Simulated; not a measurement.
With plane-wave PAW PBE, PtS in the tetragonal phase (P4_2/mmc; Pt on 2c, S on 2e) relaxes to a = 3.532 Å, c = 6.111 Å. Pt has 4 nearest neighbours from 2.34 Å (square planar); S has 4 nearest neighbours from 2.34 Å (tetrahedral). Its formation energy from the elements is -0.44 eV/atom, with no fitted shifts.

It is gapped at this level: 0.42 eV (direct). The valence maximum lies at M and the conduction minimum at M. Electrons at the band edge weigh 0.82, 1.2, 1.2 mₑ (principal values).

The bulk modulus is 123 GPa.

Measured, for comparison: gap (eV) 0.80 [room temperature; as given in M. J. van Setten, M. Giantomassi, X. Gonze et al., Physical review. B. (2017), arXiv:1709.07349] against 0.42 (no spin–orbit coupling). The calculation is for a static lattice.

A made-up cell: these elements were put on the sites of a structure type; the Crystallography Open Database files this formula in space group No. 131, but the cells were not matched. Its standing as an ambient phase is unchecked. Symmetry was held in the PBE relaxation; its stability against distortions is not shown here. No spin polarisation was allowed. The references are the lowest solids computed at this level, not always the standard phases. Scalar-relativistic: spin–orbit coupling is off unless named, which matters more the heavier the elements.

Potentials: the later of the program's two PAW sets.
